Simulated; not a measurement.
According to DFT-r²SCAN with PAW potentials, Ca in the fcc (Cu type) structure (Fm-3m) relaxes to a = 5.567 Å. Ca has 12 nearest neighbours from 3.94 Å (cuboctahedral).

Electronic character: metallic (no gap).

Measured, for comparison: a (Å) 5.553 [static lattice; 0 K; as given in Gábor I. Csonka, John P. Perdew, Adrienn Ruzsinszky et al., Physical Review B (2009), arXiv:0903.4037] against 5.567. The calculation is for a static lattice.

The r²SCAN relaxation kept the symmetry of its start.

Potentials: the earlier of the program's two PAW sets. The files were generated under PBE; for other functionals the program regenerates the frozen cores, and for LDA and PBEsol the local potential too.
